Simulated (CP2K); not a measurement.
# SVWN5/aug-cc-pVDZ run of SiH3Cl (SMILES [SiH3]Cl)

What is the energy change on altering one bond length of SiH3Cl at SVWN5/aug-cc-pVDZ? 

Program for the calculation: CP2K 2026.2.

2 further runs of the same task are left out: 2 that didn't finish.

**The experiment to reproduce.**

NIST CCCBDB quotes, for the gas: dipole moment 1.31 D.

The runs below are set against these values where they give the same quantity.

## (1) The molecule

SiH3Cl: 5 atoms, total charge 0, spin state singlet. As SMILES, `[SiH3]Cl`. The coordinates come from a PBE0-D4/def2-TZVP relaxation.

Bond lengths: Si1–Cl2 2.054 Å, Si1–H3 1.481 Å, Si1–H4 1.481 Å, Si1–H5 1.481 Å. Angles: Cl2–Si1–H3 108.5°, Cl2–Si1–H4 108.5°, Cl2–Si1–H5 108.5°, H3–Si1–H4 110.4°, H3–Si1–H5 110.4°, H4–Si1–H5 110.4°.

## (2) A single-point energy at SVWN5/aug-cc-pVDZ

The input, run.inp:

```
&FORCE_EVAL
    METHOD Quickstep
    &DFT
        BASIS_SET_FILE_NAME ./aug_cc_pvdz.basis
        POTENTIAL_FILE_NAME POTENTIAL
        &QS
            METHOD GAPW
            EPS_DEFAULT 1.0E-10
        &END
        &MGRID
            CUTOFF 280
            REL_CUTOFF 50
            NGRIDS 4
        &END
        &POISSON
            PERIODIC NONE
            POISSON_SOLVER MULTIPOLE
        &END
        &SCF
            SCF_GUESS ATOMIC
            EPS_SCF 1.0E-07
            MAX_SCF 80
            ADDED_MOS 3
            &DIAGONALIZATION
                ALGORITHM STANDARD
            &END
            &MIXING
                METHOD BROYDEN_MIXING
                ALPHA 0.2
                NBUFFER 8
            &END
        &END
        &XC
            &XC_FUNCTIONAL
                &LDA_X
                &END
                &LDA_C_VWN
                &END
            &END
        &END
        &PRINT
            &MOMENTS
                PERIODIC F
                REFERENCE COM
                MAX_MOMENT 1
            &END
            &MO ON
                ENERGIES T
                OCCUPATION_NUMBERS T
                NDIGITS 6
                &EACH
                    QS_SCF 0
                &END
                ADD_LAST NUMERIC
            &END
            &LOWDIN ON
            &END
            &HIRSHFELD OFF
            &END
        &END
    &END
    &SUBSYS
        &CELL
            ABC 11.4 10.7 11
            PERIODIC NONE
        &END
        &COORD
            Si    -0.112000     0.018600    -0.030900
            Cl     1.838300    -0.513500     0.329900
            H     -0.950900    -0.488300     1.079100
            H     -0.534700    -0.585700    -1.314900
            H     -0.190800     1.495400    -0.104700
        &END
        &TOPOLOGY
            &CENTER_COORDINATES
            &END
        &END
        &KIND Si
            BASIS_SET aug-cc-pVDZ
            POTENTIAL ALL
            LEBEDEV_GRID 194
            RADIAL_GRID 100
        &END
        &KIND Cl
            BASIS_SET aug-cc-pVDZ
            POTENTIAL ALL
            LEBEDEV_GRID 194
            RADIAL_GRID 100
        &END
        &KIND H
            BASIS_SET aug-cc-pVDZ
            POTENTIAL ALL
            LEBEDEV_GRID 194
            RADIAL_GRID 100
        &END
    &END
&END

&GLOBAL
    PROJECT_NAME run
    RUN_TYPE ENERGY
    PRINT_LEVEL MEDIUM
&END
```

The run is started by

```bash
OMP_NUM_THREADS=1 cp2k.psmp -i run.inp -o run.out
```

Output:

```text
CP2K| version string:                                       CP2K version 2026.2
[...]
 GLOBAL| Method name                                                        CP2K
[...]
 GLOBAL| Run type                                                         ENERGY
[...]
 DFT| Spin restricted Kohn-Sham (RKS) calculation                            RKS
 DFT| Multiplicity                                                             1
[...]
 DFT| Charge                                                                   0
[...]
 FUNCTIONAL| LDA_X:
[...]
 FUNCTIONAL| LDA_C_VWN:
[...]
 QS| Method:                                                                GAPW
[...]
 QS| Density cutoff [a.u.]:                                                140.0
[...]
 QS| Relative density cutoff [a.u.]:                                        25.0
[...]
                             - Atoms:                                          5
[...]
                             - Spherical basis functions:                     81
[...]
 Number of electrons:                                                         34
[...]
     1 NoMix/Diag. 0.20E+00    0.7     1.02935195      -748.9732503632 -7.49E+02
[...]
    35 Broy./Diag. 0.20E+00    0.9     0.00000004      -748.8517832388 -9.95E-10
  *** SCF run converged in    35 steps ***
[...]
  Overlap energy of the core charge distribution:               0.00000011267290
  Self energy of the core charge distribution:               -328.73425551804496
  Core Hamiltonian energy:                                   -426.01948012093436
  Hartree energy:                                              79.77580193531253
  Exchange-correlation energy:                                 -8.63078064840012
[...]
                     Mulliken Population Analysis
 #  Atom  Element  Kind  Atomic population                           Net charge
       1     Si       1         14.714031                             -0.714031
       2     Cl       2         17.233458                             -0.233458
       3     H        3          0.684373                              0.315627
       4     H        3          0.684215                              0.315785
       5     H        3          0.683923                              0.316077
 # Total charge                             34.000000                 -0.000000
[...]
  Dipole moment [Debye]
    X= -0.1309724E+01 Y=  0.3627213E+00 Z= -0.2444592E+00  Total=      1.3808346
 ENERGY| Total FORCE_EVAL ( QS ) energy [hartree]           -748.851783238780513
[...]
```

It took 32 s on 1 thread of Arm Neoverse V1, shared host; peak memory 1.2 GiB.

## (3) The distorted shape

The input, gas.inp:

```
&GLOBAL
   PROJECT gas
   RUN_TYPE ENERGY
   PRINT_LEVEL MEDIUM
&END GLOBAL
&FORCE_EVAL
   METHOD QS
   &DFT
      BASIS_SET_FILE_NAME ./aug_cc_pvdz.basis
      POTENTIAL_FILE_NAME POTENTIAL
      &QS
         METHOD GAPW
         EPS_DEFAULT 1.0E-10
      &END QS
      &MGRID
         CUTOFF 280
         REL_CUTOFF 50
         NGRIDS 4
      &END MGRID
      &POISSON
         PERIODIC NONE
         POISSON_SOLVER MULTIPOLE
      &END POISSON
      &SCF
         SCF_GUESS ATOMIC
         EPS_SCF 1.0E-06
         MAX_SCF 30
         &OT
            MINIMIZER DIIS
            PRECONDITIONER FULL_ALL
         &END OT
         &OUTER_SCF
            EPS_SCF 1.0E-06
            MAX_SCF 8
         &END OUTER_SCF
      &END SCF
      &XC
         &XC_FUNCTIONAL
            &LDA_X
            &END LDA_X
            &LDA_C_VWN
            &END LDA_C_VWN
         &END XC_FUNCTIONAL
      &END XC
      &PRINT
         &MOMENTS
            PERIODIC F
            REFERENCE COM
            MAX_MOMENT 1
         &END MOMENTS
         &MO_CUBES
            NLUMO 1
            NHOMO -1
            WRITE_CUBE F
         &END MO_CUBES
         &LOWDIN ON
         &END LOWDIN
         &HIRSHFELD OFF
         &END HIRSHFELD
      &END PRINT
   &END DFT
   &SUBSYS
      &CELL
         ABC 11.4 12.5 11
         PERIODIC NONE
      &END CELL
      &COORD
         UNIT bohr
         Si    -0.0329606    -3.3136915     0.1089578
         Cl     3.6525723    -4.3192147     0.7907710
         H     -1.6182518    -4.2715936     2.2065538
         H     -0.8317478    -4.4556529    -2.3174505
         H     -0.3605597     2.8258964    -0.1978543
      &END COORD
      &TOPOLOGY
         &CENTER_COORDINATES
         &END CENTER_COORDINATES
      &END TOPOLOGY
      &KIND Si
         BASIS_SET aug-cc-pVDZ
         POTENTIAL ALL
         LEBEDEV_GRID 194
         RADIAL_GRID 100
      &END KIND
      &KIND Cl
         BASIS_SET aug-cc-pVDZ
         POTENTIAL ALL
         LEBEDEV_GRID 194
         RADIAL_GRID 100
      &END KIND
      &KIND H
         BASIS_SET aug-cc-pVDZ
         POTENTIAL ALL
         LEBEDEV_GRID 194
         RADIAL_GRID 100
      &END KIND
   &END SUBSYS
&END FORCE_EVAL
```

The run is started by

```bash
OMP_NUM_THREADS=1 cp2k.psmp -i gas.inp > gas.out 2>&1
```

Output:

```text
CP2K| version string:                                       CP2K version 2026.2
[...]
 GLOBAL| Method name                                                        CP2K
[...]
 GLOBAL| Run type                                                         ENERGY
[...]
 GENERATE| WARNING:: No connections detected for Hydrogen - Atom Nr:         5 !
 GENERATE|  Preliminary Number of Bonds generated:                             0
 GENERATE|  Achieved consistency in connectivity generation.
[...]
 DFT| Spin restricted Kohn-Sham (RKS) calculation                            RKS
 DFT| Multiplicity                                                             1
[...]
 DFT| Charge                                                                   0
[...]
 FUNCTIONAL| LDA_X:
[...]
 FUNCTIONAL| LDA_C_VWN:
[...]
 QS| Method:                                                                GAPW
[...]
 QS| Density cutoff [a.u.]:                                                140.0
[...]
 QS| Relative density cutoff [a.u.]:                                        25.0
[...]
                             - Atoms:                                          5
[...]
                             - Spherical basis functions:                     81
[...]
 Number of electrons:                                                         34
[...]
     1 OT DIIS     0.15E+00    0.8     0.91992198      -673.4095130350 -6.73E+02
[...]
     8 OT DIIS     0.15E+00    0.9     0.00000097      -748.7036586871 -2.88E-09
  *** SCF run converged in     8 steps ***
[...]
  Overlap energy of the core charge distribution:               0.00000007735351
  Self energy of the core charge distribution:               -328.73425551804496
  Core Hamiltonian energy:                                   -426.26129252332123
  Hartree energy:                                              80.03195625891649
  Exchange-correlation energy:                                 -8.46662788328326
[...]
                     Mulliken Population Analysis
 #  Atom  Element  Kind  Atomic population                           Net charge
       1     Si       1         14.339979                             -0.339979
       2     Cl       2         17.173922                             -0.173922
       3     H        3          0.687035                              0.312965
       4     H        3          0.686869                              0.313131
       5     H        3          1.112196                             -0.112196
 # Total charge                             34.000000                  0.000000
[...]
  Dipole moment [Debye]
    X= -0.7498704E+00 Y= -0.1852832E+01 Z= -0.5592516E-01  Total=      1.9996053
[...]
 HOMO - LUMO gap [eV] :    1.305652
 ENERGY| Total FORCE_EVAL ( QS ) energy [hartree]           -748.703658687088137
[...]
```

It took 35 s on 1 thread of Arm Neoverse V1, shared host; peak memory 0.76 GiB.

## (4) Summary of results

Level: SVWN5/aug-cc-pVDZ.

| quantity | value |
| --- | --- |
| first shape: total energy | -748.85178 Eh |
| first shape: dipole moment | 1.38 D |
| first shape: HOMO energy | -7.71 eV |
| first shape: LUMO energy | -1.37 eV |
| first shape: HOMO–LUMO gap | 6.34 eV |
| distorted shape: total energy | -748.70366 Eh |
| distorted shape: dipole moment | 2.00 D |
| distorted shape: HOMO energy | -5.99 eV |
| distorted shape: LUMO energy | -4.69 eV |
| distorted shape: HOMO–LUMO gap | 1.31 eV |
| energy change with the Si1–H5 bond stretched from 1.481 to 3.258 Å | 4.031 eV |

In words: One bond (distorted shape) is far stretched, which a spin-restricted single reference describes badly; a broken-symmetry solution may lie lower. With the Si1–H5 bond stretched from 1.481 to 3.258 Å the energy rises by 4.03 eV (389 kJ/mol). The first shape isn't relaxed at this level, so the change isn't measured from a minimum. A restricted reference can't describe the breaking bond well at this length. Experiment gives 1.31 D for the dipole moment (NIST CCCBDB), so the computed value is 0.07 D (5 %) too high.
